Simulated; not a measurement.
**B2O (triplet): wB97M-V, HSE06, B2PLYP, RPA-PBE over vertical spin and charge gaps and displaced geometries, cc-pVDZ**

How well do these functionals follow the top wave-function level for B2O (triplet) over vertical spin and charge gaps and displaced geometries?

Computed with an electronic-structure code, Gaussian basis. Level: cc-pVDZ, all electrons in the functionals, frozen cores in the correlation of double hybrids and RPA.

Plan: wB97M-V, HSE06, B2PLYP, RPA-PBE, at charge 0, triplet; charge 0, singlet; charge 0, quintet; charge 1, doublet; charge 1, quartet; displaced geometry v1; displaced geometry v2 (not every functional at every point).

26 further runs of the same task are left out: 9 for a known fault of the program, 1 for a mislabelled method, 7 that didn't finish, 9 set aside as unsound or not needed.

### Step 1. The system

The geometry is a PBE0/def2-TZVP stationary point (not a proven minimum).

3 atoms, charge 0, spin multiplicity 3.

Atoms are counted from 1 here; the program's logs count them from 0.

Bond lengths: B1–O2 1.329 Å, O2–B3 1.303 Å. Angles: B1–O2–B3 180.0°.

Coordinates:

| atom | x (Å) | y (Å) | z (Å) |
| --- | --- | --- | --- |
| B1 | 0.0000 | 0.0000 | 1.3205 |
| O2 | 0.0000 | 0.0000 | -0.0086 |
| B3 | 0.0000 | 0.0000 | -1.3119 |

No dispersion term is added; wB97M-V holds VV10 nonlocal correlation. HSE06 is the plane-wave form.

The geometry shown and the zero of energy belong to the point charge 0, triplet. The yardstick, UCCSD(T), and other wave-function levels (R restricted, U unrestricted, valence and pair active spaces) come from earlier runs.

### Step 2. wB97M-V, charge 0, triplet

The input, in.yaml:

```yaml
crystal:
  periodic: [false, false, false]
  atoms:
    - {symbol: B, position_ang: [0.000000, 0.000000, 1.320500]}
    - {symbol: O, position_ang: [0.000000, 0.000000, -0.008600]}
    - {symbol: B, position_ang: [0.000000, 0.000000, -1.311900]}
basis:
  gaussian: {orbitals: cc-pVDZ}
magnetization: {spin_polarized: true, initial_magnetization: 2}
hamiltonian: {xc: {name: wB97M-V}}
output: {orbitals: {seedname: orbitals}}
```

On the command line:

```sh
dft run in.yaml --threads 1 --pin off --events-out ev --progress --plain --max-ram 2393MiB
```

Output, shortened:

```text
Functional definition: wB97M-V
  name "wB97M-V"
  cite "Mardirossian & Head-Gordon, J. Chem. Phys. 144, 214110 (2016) doi:10.1063/1.4952647"
  cite "Becke, J. Chem. Phys. 107, 8554 (1997) doi:10.1063/1.475007"
  cite "Vydrov & Van Voorhis, J. Chem. Phys. 133, 244103 (2010) doi:10.1063/1.3521275"
  # Of w^i u^j: cxij and so on, Table III.
[...]
  gx(w, u) = 1 - cx + cx01*u + cx10*w
  gss(w, u) = css00 + css04*u^4 + css10*w + css20*w^2 + css43*w^4*u^3
  gos(w, u) = cos00 + cos10*w + (cos20 + cos21*u)*w^2 + (cos60 + cos61*u)*w^6
[...]
      + integral(e_c_pw_mod_opposite_spin*gos(b97_w_opposite, b97_u_opposite)) + vv10(b, c)
393 factors; integrals over basis functions are off by at most 7.0e-4 eV
117 factors; integrals over basis functions are off by at most 1.1e-5 eV
[...]
mean field -3393.15191444 eV, -124.6960328949 hartree, gradient 2.0e-5 eV, S^2 2.003897; 0 other end points of the search recorded, 0 dependent functions left out
reference -3393.15194655 eV, -124.6960340749 hartree; 10, 8 occupied and 32, 34 virtual orbitals, 393 factors
Total energy: -3393.15194655 eV, -124.6960340749 hartree
```

Wall time 1.8 s (1 thread of Intel Xeon 6975P-C, shared host).

From the report: ⟨S²⟩ of the determinant 2.004 (pure triplet: 2.00).

### Step 3. wB97M-V, charge 0, singlet

Edit in.yaml of step 2 so:

```diff
@@ -8,4 +8,3 @@
   gaussian: {orbitals: cc-pVDZ}
-magnetization: {spin_polarized: true, initial_magnetization: 2}
 hamiltonian: {xc: {name: wB97M-V}}
-output: {orbitals: {seedname: orbitals}}
+output: {forces: true, orbitals: {seedname: orbitals}}
```

The command is unchanged.

Output, shortened:

```text
Functional definition: wB97M-V
  name "wB97M-V"
  cite "Mardirossian & Head-Gordon, J. Chem. Phys. 144, 214110 (2016) doi:10.1063/1.4952647"
  cite "Becke, J. Chem. Phys. 107, 8554 (1997) doi:10.1063/1.475007"
  cite "Vydrov & Van Voorhis, J. Chem. Phys. 133, 244103 (2010) doi:10.1063/1.3521275"
  # Of w^i u^j: cxij and so on, Table III.
[...]
  gx(w, u) = 1 - cx + cx01*u + cx10*w
  gss(w, u) = css00 + css04*u^4 + css10*w + css20*w^2 + css43*w^4*u^3
  gos(w, u) = cos00 + cos10*w + (cos20 + cos21*u)*w^2 + (cos60 + cos61*u)*w^6
[...]
      + integral(e_c_pw_mod_opposite_spin*gos(b97_w_opposite, b97_u_opposite)) + vv10(b, c)
393 factors; integrals over basis functions are off by at most 7.0e-4 eV
117 factors; integrals over basis functions are off by at most 1.1e-5 eV
[...]
mean field -3396.26216316 eV, -124.8103324269 hartree, gradient 2.0e-5 eV, S^2 0.000000; 0 other end points of the search recorded, 0 dependent functions left out
[...]
reference -3396.26219618 eV, -124.8103336404 hartree; 9, 9 occupied and 33, 33 virtual orbitals, 393 factors
Total energy: -3396.26219618 eV, -124.8103336404 hartree
Atom 0 at     0.000000     0.000000     1.320500 Å, force    -0.000000     0.000000     0.365191 eV/Å
Atom 1 at     0.000000     0.000000    -0.008600 Å, force    -0.000000     0.000000     1.049908 eV/Å
Atom 2 at     0.000000     0.000000    -1.311900 Å, force     0.000000     0.000000    -1.415099 eV/Å
Dipole moment:    -0.000000     0.000000     0.040446 e Å
```

It took 0.99 s on 1 thread of Intel Xeon 6975P-C, shared host.

From charge 0, triplet: -300.1 kJ/mol.

### Step 4. wB97M-V, charge 0, quintet

Edit in.yaml of step 3 so:

```diff
@@ -8,2 +8,3 @@
   gaussian: {orbitals: cc-pVDZ}
+magnetization: {spin_polarized: true, initial_magnetization: 4}
 hamiltonian: {xc: {name: wB97M-V}}
```

The command is unchanged.

Output, shortened:

```text
Functional definition: wB97M-V
  name "wB97M-V"
  cite "Mardirossian & Head-Gordon, J. Chem. Phys. 144, 214110 (2016) doi:10.1063/1.4952647"
  cite "Becke, J. Chem. Phys. 107, 8554 (1997) doi:10.1063/1.475007"
  cite "Vydrov & Van Voorhis, J. Chem. Phys. 133, 244103 (2010) doi:10.1063/1.3521275"
  # Of w^i u^j: cxij and so on, Table III.
[...]
  gx(w, u) = 1 - cx + cx01*u + cx10*w
  gss(w, u) = css00 + css04*u^4 + css10*w + css20*w^2 + css43*w^4*u^3
  gos(w, u) = cos00 + cos10*w + (cos20 + cos21*u)*w^2 + (cos60 + cos61*u)*w^6
[...]
      + integral(e_c_pw_mod_opposite_spin*gos(b97_w_opposite, b97_u_opposite)) + vv10(b, c)
393 factors; integrals over basis functions are off by at most 7.0e-4 eV
117 factors; integrals over basis functions are off by at most 1.1e-5 eV
[...]
mean field -3390.80251379 eV, -124.6096940133 hartree, gradient 1.4e-5 eV, S^2 6.038304; 1 other end points of the search recorded, 0 dependent functions left out
[...]
reference -3390.80254289 eV, -124.6096950827 hartree; 11, 7 occupied and 31, 35 virtual orbitals, 393 factors
Total energy: -3390.80254289 eV, -124.6096950827 hartree
Atom 0 at     0.000000     0.000000     1.320500 Å, force    -0.000000     0.000000    -1.181725 eV/Å
Atom 1 at     0.000000     0.000000    -0.008600 Å, force    -0.000000     0.000000     0.628679 eV/Å
Atom 2 at     0.000000     0.000000    -1.311900 Å, force     0.000000    -0.000000     0.553046 eV/Å
Dipole moment:    -0.000000     0.000000    -0.051575 e Å
```

It took 2.2 s on 1 thread of Intel Xeon 6975P-C, shared host.

From the report: ⟨S²⟩ of the determinant 6.038 (pure quintet: 6.00).

From charge 0, triplet: +226.7 kJ/mol.

### Step 5. wB97M-V, charge 1, doublet

Edit in.yaml of step 4 so:

```diff
@@ -8,3 +8,4 @@
   gaussian: {orbitals: cc-pVDZ}
-magnetization: {spin_polarized: true, initial_magnetization: 4}
+total_charge: 1
+magnetization: {spin_polarized: true, initial_magnetization: 1}
 hamiltonian: {xc: {name: wB97M-V}}
```

Launched as before.

Output, shortened:

```text
Functional definition: wB97M-V
  name "wB97M-V"
  cite "Mardirossian & Head-Gordon, J. Chem. Phys. 144, 214110 (2016) doi:10.1063/1.4952647"
  cite "Becke, J. Chem. Phys. 107, 8554 (1997) doi:10.1063/1.475007"
  cite "Vydrov & Van Voorhis, J. Chem. Phys. 133, 244103 (2010) doi:10.1063/1.3521275"
  # Of w^i u^j: cxij and so on, Table III.
[...]
  gx(w, u) = 1 - cx + cx01*u + cx10*w
  gss(w, u) = css00 + css04*u^4 + css10*w + css20*w^2 + css43*w^4*u^3
  gos(w, u) = cos00 + cos10*w + (cos20 + cos21*u)*w^2 + (cos60 + cos61*u)*w^6
[...]
      + integral(e_c_pw_mod_opposite_spin*gos(b97_w_opposite, b97_u_opposite)) + vv10(b, c)
393 factors; integrals over basis functions are off by at most 7.0e-4 eV
117 factors; integrals over basis functions are off by at most 1.1e-5 eV
[...]
mean field -3385.89744496 eV, -124.4294360586 hartree, gradient 3.5e-5 eV, S^2 0.758061; 2 other end points of the search recorded, 0 dependent functions left out
[...]
reference -3385.89747934 eV, -124.4294373220 hartree; 9, 8 occupied and 33, 34 virtual orbitals, 393 factors
Total energy: -3385.89747934 eV, -124.4294373220 hartree
Atom 0 at     0.000000     0.000000     1.320500 Å, force    -0.000000     0.000000     0.842358 eV/Å
Atom 1 at     0.000000     0.000000    -0.008600 Å, force    -0.000000     0.000000    -0.494623 eV/Å
Atom 2 at     0.000000     0.000000    -1.311900 Å, force     0.000000    -0.000000    -0.347735 eV/Å
Dipole moment:    -0.000000     0.000000    -0.183700 e Å
```

It took 2.3 s on 1 thread of Intel Xeon 6975P-C, shared host.

From the report: ⟨S²⟩ of the determinant 0.758 (pure doublet: 0.75).

From charge 0, triplet: +699.9 kJ/mol.

### Step 6. wB97M-V, charge 1, quartet

Edit in.yaml of step 5 so:

```diff
@@ -9,4 +9,4 @@
 total_charge: 1
-magnetization: {spin_polarized: true, initial_magnetization: 1}
+magnetization: {spin_polarized: true, initial_magnetization: 3}
 hamiltonian: {xc: {name: wB97M-V}}
-output: {forces: true, orbitals: {seedname: orbitals}}
+output: {orbitals: {seedname: orbitals}}
```

Same command.

Output, shortened:

```text
Functional definition: wB97M-V
  name "wB97M-V"
  cite "Mardirossian & Head-Gordon, J. Chem. Phys. 144, 214110 (2016) doi:10.1063/1.4952647"
  cite "Becke, J. Chem. Phys. 107, 8554 (1997) doi:10.1063/1.475007"
  cite "Vydrov & Van Voorhis, J. Chem. Phys. 133, 244103 (2010) doi:10.1063/1.3521275"
  # Of w^i u^j: cxij and so on, Table III.
[...]
  gx(w, u) = 1 - cx + cx01*u + cx10*w
  gss(w, u) = css00 + css04*u^4 + css10*w + css20*w^2 + css43*w^4*u^3
  gos(w, u) = cos00 + cos10*w + (cos20 + cos21*u)*w^2 + (cos60 + cos61*u)*w^6
[...]
      + integral(e_c_pw_mod_opposite_spin*gos(b97_w_opposite, b97_u_opposite)) + vv10(b, c)
393 factors; integrals over basis functions are off by at most 7.0e-4 eV
117 factors; integrals over basis functions are off by at most 1.1e-5 eV
[...]
mean field -3383.83443365 eV, -124.3536217914 hartree, gradient 7.2e-5 eV, S^2 3.768419; 0 other end points of the search recorded, 0 dependent functions left out
reference -3383.83446654 eV, -124.3536229999 hartree; 10, 7 occupied and 32, 35 virtual orbitals, 393 factors
Total energy: -3383.83446654 eV, -124.3536229999 hartree
```

Run time: 1.8 s. Hardware: 1 thread of Intel Xeon 6975P-C, shared host.

From the report: ⟨S²⟩ of the determinant 3.768 (pure quartet: 3.75).

From charge 0, triplet: +899.0 kJ/mol.

### Step 7. wB97M-V, displaced geometry v1

The input, in.yaml:

```yaml
crystal:
  periodic: [false, false, false]
  atoms:
    - {symbol: B, position_ang: [-0.015433, -0.009008, 1.342140]}
    - {symbol: O, position_ang: [-0.016266, -0.025151, 0.001887]}
    - {symbol: B, position_ang: [0.031698, 0.034159, -1.344027]}
basis:
  gaussian: {orbitals: cc-pVDZ}
magnetization: {spin_polarized: true, initial_magnetization: 2}
hamiltonian: {xc: {name: wB97M-V}}
output: {forces: true, orbitals: {seedname: orbitals}}
```

The command is unchanged.

Output, shortened:

```text
Functional definition: wB97M-V
  name "wB97M-V"
  cite "Mardirossian & Head-Gordon, J. Chem. Phys. 144, 214110 (2016) doi:10.1063/1.4952647"
  cite "Becke, J. Chem. Phys. 107, 8554 (1997) doi:10.1063/1.475007"
  cite "Vydrov & Van Voorhis, J. Chem. Phys. 133, 244103 (2010) doi:10.1063/1.3521275"
  # Of w^i u^j: cxij and so on, Table III.
[...]
  gx(w, u) = 1 - cx + cx01*u + cx10*w
  gss(w, u) = css00 + css04*u^4 + css10*w + css20*w^2 + css43*w^4*u^3
  gos(w, u) = cos00 + cos10*w + (cos20 + cos21*u)*w^2 + (cos60 + cos61*u)*w^6
[...]
      + integral(e_c_pw_mod_opposite_spin*gos(b97_w_opposite, b97_u_opposite)) + vv10(b, c)
393 factors; integrals over basis functions are off by at most 6.8e-4 eV
117 factors; integrals over basis functions are off by at most 1.1e-5 eV
[...]
mean field -3393.14900436 eV, -124.6959259514 hartree, gradient 2.0e-10 eV, S^2 2.004162; 1 other end points of the search recorded, 0 dependent functions left out
[...]
reference -3393.14903669 eV, -124.6959271393 hartree; 10, 8 occupied and 32, 34 virtual orbitals, 393 factors
Total energy: -3393.14903669 eV, -124.6959271393 hartree
Atom 0 at    -0.015433    -0.009008     1.342140 Å, force    -0.006733    -0.020555    -0.914504 eV/Å
Atom 1 at    -0.016266    -0.025151     0.001887 Å, force     0.023756     0.043514     0.609105 eV/Å
Atom 2 at     0.031698     0.034159    -1.344027 Å, force    -0.017022    -0.022958     0.305399 eV/Å
Dipole moment:     0.007109     0.005221    -0.521617 e Å
```

It took 9 s on 1 thread of Intel Xeon 6975P-C, shared host.

From the report: ⟨S²⟩ of the determinant 2.004 (pure triplet: 2.00).

From charge 0, triplet: +0.3 kJ/mol.

### Step 8. wB97M-V, displaced geometry v2

The input, in.yaml:

```yaml
crystal:
  periodic: [false, false, false]
  atoms:
    - {symbol: B, position_ang: [0.084376, 0.005225, 1.315498]}
    - {symbol: O, position_ang: [-0.080498, 0.013599, -0.002009]}
    - {symbol: B, position_ang: [-0.003878, -0.018825, -1.313489]}
basis:
  gaussian: {orbitals: cc-pVDZ}
magnetization: {spin_polarized: true, initial_magnetization: 2}
hamiltonian: {xc: {name: wB97M-V}}
output: {forces: true, orbitals: {seedname: orbitals}}
```

Launched as before.

Output, shortened:

```text
Functional definition: wB97M-V
  name "wB97M-V"
  cite "Mardirossian & Head-Gordon, J. Chem. Phys. 144, 214110 (2016) doi:10.1063/1.4952647"
  cite "Becke, J. Chem. Phys. 107, 8554 (1997) doi:10.1063/1.475007"
  cite "Vydrov & Van Voorhis, J. Chem. Phys. 133, 244103 (2010) doi:10.1063/1.3521275"
  # Of w^i u^j: cxij and so on, Table III.
[...]
  gx(w, u) = 1 - cx + cx01*u + cx10*w
  gss(w, u) = css00 + css04*u^4 + css10*w + css20*w^2 + css43*w^4*u^3
  gos(w, u) = cos00 + cos10*w + (cos20 + cos21*u)*w^2 + (cos60 + cos61*u)*w^6
[...]
      + integral(e_c_pw_mod_opposite_spin*gos(b97_w_opposite, b97_u_opposite)) + vv10(b, c)
393 factors; integrals over basis functions are off by at most 6.8e-4 eV
117 factors; integrals over basis functions are off by at most 1.1e-5 eV
[...]
mean field -3393.15063949 eV, -124.6959860410 hartree, gradient 4.2e-6 eV, S^2 2.004041; 1 other end points of the search recorded, 0 dependent functions left out
[...]
reference -3393.15067151 eV, -124.6959872178 hartree; 10, 8 occupied and 32, 34 virtual orbitals, 393 factors
Total energy: -3393.15067151 eV, -124.6959872178 hartree
Atom 0 at     0.084376     0.005225     1.315498 Å, force     0.041261     0.003174     0.685012 eV/Å
Atom 1 at    -0.080498     0.013599    -0.002009 Å, force    -0.010367    -0.004908    -0.449277 eV/Å
Atom 2 at    -0.003878    -0.018825    -1.313489 Å, force    -0.030894     0.001734    -0.235735 eV/Å
Dipole moment:     0.003309     0.007434     0.539025 e Å
```

Run time: 4.8 s. Hardware: 1 thread of Intel Xeon 6975P-C, shared host.

From the report: ⟨S²⟩ of the determinant 2.004 (pure triplet: 2.00).

From charge 0, triplet: +0.1 kJ/mol.

### Step 9. HSE06, charge 0, triplet

The input, in.yaml:

```yaml
crystal:
  periodic: [false, false, false]
  atoms:
    - {symbol: B, position_ang: [0.000000, 0.000000, 1.320500]}
    - {symbol: O, position_ang: [0.000000, 0.000000, -0.008600]}
    - {symbol: B, position_ang: [0.000000, 0.000000, -1.311900]}
basis:
  gaussian: {orbitals: cc-pVDZ}
magnetization: {spin_polarized: true, initial_magnetization: 2}
hamiltonian: {xc: {name: HSE06}}
```

Launched as before.

Output, shortened:

```text
Functional definition: HSE06
  name "HSE06"
  cite "Heyd, Scuseria & Ernzerhof, J. Chem. Phys. 118, 8207 (2003) doi:10.1063/1.1564060"
  cite "Krukau, Vydrov, Izmaylov & Scuseria, J. Chem. Phys. 125, 224106 (2006) doi:10.1063/1.2404663"
  cite "Heyd & Scuseria, J. Chem. Phys. 120, 7274 (2004) doi:10.1063/1.1668634"
  cite "Ernzerhof & Perdew, J. Chem. Phys. 109, 3313 (1998) doi:10.1063/1.476928"
  cite "Perdew, Burke & Ernzerhof, Phys. Rev. Lett. 77, 3865 (1996) doi:10.1103/PhysRevLett.77.3865"
  parent pbe
[...]
  # The whole range is PBE's own exchange, as in plane waves. The composition of these papers is wPBEh.
[...]
393 factors; integrals over basis functions are off by at most 7.0e-4 eV
39 factors; integrals over basis functions are off by at most 7.7e-6 eV
[...]
mean field -3389.91967999 eV, -124.5772504694 hartree, gradient 2.7e-5 eV, S^2 2.005700; 4 other end points of the search recorded, 0 dependent functions left out
reference -3389.91970979 eV, -124.5772515646 hartree; 10, 8 occupied and 32, 34 virtual orbitals, 393 factors
Total energy: -3389.91970979 eV, -124.5772515646 hartree
```

It took 1.1 s on 1 thread of Intel Xeon 6975P-C, shared host.

From the report: ⟨S²⟩ of the determinant 2.006 (pure triplet: 2.00).

### Step 10. HSE06, charge 0, singlet

Edit in.yaml of step 9 so:

```diff
@@ -8,3 +8,2 @@
   gaussian: {orbitals: cc-pVDZ}
-magnetization: {spin_polarized: true, initial_magnetization: 2}
 hamiltonian: {xc: {name: HSE06}}
```

Same command.

Output, shortened:

```text
Functional definition: HSE06
  name "HSE06"
  cite "Heyd, Scuseria & Ernzerhof, J. Chem. Phys. 118, 8207 (2003) doi:10.1063/1.1564060"
  cite "Krukau, Vydrov, Izmaylov & Scuseria, J. Chem. Phys. 125, 224106 (2006) doi:10.1063/1.2404663"
  cite "Heyd & Scuseria, J. Chem. Phys. 120, 7274 (2004) doi:10.1063/1.1668634"
  cite "Ernzerhof & Perdew, J. Chem. Phys. 109, 3313 (1998) doi:10.1063/1.476928"
  cite "Perdew, Burke & Ernzerhof, Phys. Rev. Lett. 77, 3865 (1996) doi:10.1103/PhysRevLett.77.3865"
  parent pbe
[...]
  # The whole range is PBE's own exchange, as in plane waves. The composition of these papers is wPBEh.
[...]
443 factors; their error is unknown
39 factors; integrals over basis functions are off by at most 7.7e-6 eV
[...]
mean field -3392.39805457 eV, -124.6683290554 hartree, gradient 1.8e-5 eV, S^2 0.000000; 0 other end points of the search recorded, 0 dependent functions left out
reference -3392.39808123 eV, -124.6683300354 hartree; 9, 9 occupied and 33, 33 virtual orbitals, 443 factors
Total energy: -3392.39808123 eV, -124.6683300354 hartree
```

Wall time 0.33 s (1 thread of Intel Xeon 6975P-C, shared host).

From charge 0, triplet: -239.1 kJ/mol.

### Step 11. HSE06, charge 0, quintet

Edit in.yaml of step 10 so:

```diff
@@ -8,2 +8,3 @@
   gaussian: {orbitals: cc-pVDZ}
+magnetization: {spin_polarized: true, initial_magnetization: 4}
 hamiltonian: {xc: {name: HSE06}}
```

Same command.

Output, shortened:

```text
Functional definition: HSE06
  name "HSE06"
  cite "Heyd, Scuseria & Ernzerhof, J. Chem. Phys. 118, 8207 (2003) doi:10.1063/1.1564060"
  cite "Krukau, Vydrov, Izmaylov & Scuseria, J. Chem. Phys. 125, 224106 (2006) doi:10.1063/1.2404663"
  cite "Heyd & Scuseria, J. Chem. Phys. 120, 7274 (2004) doi:10.1063/1.1668634"
  cite "Ernzerhof & Perdew, J. Chem. Phys. 109, 3313 (1998) doi:10.1063/1.476928"
  cite "Perdew, Burke & Ernzerhof, Phys. Rev. Lett. 77, 3865 (1996) doi:10.1103/PhysRevLett.77.3865"
  parent pbe
[...]
  # The whole range is PBE's own exchange, as in plane waves. The composition of these papers is wPBEh.
[...]
393 factors; integrals over basis functions are off by at most 7.0e-4 eV
39 factors; integrals over basis functions are off by at most 7.7e-6 eV
[...]
mean field -3388.25010349 eV, -124.5158946650 hartree, gradient 3.3e-5 eV, S^2 6.037650; 1 other end points of the search recorded, 0 dependent functions left out
reference -3388.25013094 eV, -124.5158956735 hartree; 11, 7 occupied and 31, 35 virtual orbitals, 393 factors
Total energy: -3388.25013094 eV, -124.5158956735 hartree
```

Run time: 0.66 s. Hardware: 1 thread of Intel Xeon 6975P-C, shared host.

From the report: ⟨S²⟩ of the determinant 6.038 (pure quintet: 6.00).

From charge 0, triplet: +161.1 kJ/mol.

### Step 12. HSE06, displaced geometry v2

The input, in.yaml:

```yaml
crystal:
  periodic: [false, false, false]
  atoms:
    - {symbol: B, position_ang: [0.084376, 0.005225, 1.315498]}
    - {symbol: O, position_ang: [-0.080498, 0.013599, -0.002009]}
    - {symbol: B, position_ang: [-0.003878, -0.018825, -1.313489]}
basis:
  gaussian: {orbitals: cc-pVDZ}
magnetization: {spin_polarized: true, initial_magnetization: 2}
hamiltonian: {xc: {name: HSE06}}
```

Launched as before.

Output, shortened:

```text
Functional definition: HSE06
  name "HSE06"
  cite "Heyd, Scuseria & Ernzerhof, J. Chem. Phys. 118, 8207 (2003) doi:10.1063/1.1564060"
  cite "Krukau, Vydrov, Izmaylov & Scuseria, J. Chem. Phys. 125, 224106 (2006) doi:10.1063/1.2404663"
  cite "Heyd & Scuseria, J. Chem. Phys. 120, 7274 (2004) doi:10.1063/1.1668634"
  cite "Ernzerhof & Perdew, J. Chem. Phys. 109, 3313 (1998) doi:10.1063/1.476928"
  cite "Perdew, Burke & Ernzerhof, Phys. Rev. Lett. 77, 3865 (1996) doi:10.1103/PhysRevLett.77.3865"
  parent pbe
[...]
  # The whole range is PBE's own exchange, as in plane waves. The composition of these papers is wPBEh.
[...]
393 factors; integrals over basis functions are off by at most 6.8e-4 eV
39 factors; integrals over basis functions are off by at most 7.0e-6 eV
[...]
mean field -3389.91846719 eV, -124.5772058999 hartree, gradient 8.7e-6 eV, S^2 2.006245; 6 other end points of the search recorded, 0 dependent functions left out
reference -3389.91849725 eV, -124.5772070047 hartree; 10, 8 occupied and 32, 34 virtual orbitals, 393 factors
Total energy: -3389.91849725 eV, -124.5772070047 hartree
```

Wall time 2.7 s (1 thread of Intel Xeon 6975P-C, shared host).

From the report: ⟨S²⟩ of the determinant 2.006 (pure triplet: 2.00).

From charge 0, triplet: +0.1 kJ/mol.

[end of part 1 of 2]
